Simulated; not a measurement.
Q: Pd (fcc (Cu type), Fm-3m) is relaxed with the unnamed program at the PBEsol level (PAW). What lattice parameters of the conventional cell result?

A: a = 3.875 Å.

Measured, for comparison: a (Å) 3.876 [static lattice; 0 K; as given in Daniel Mejia-Rodriguez, S. B. Trickey, Physical review. B. (2018), arXiv:1807.09216] against 3.875. The calculation is for a static lattice.

Symmetry was held in the PBEsol relaxation. The run is not spin-polarised.

Potentials: the later of the program's two PAW sets.
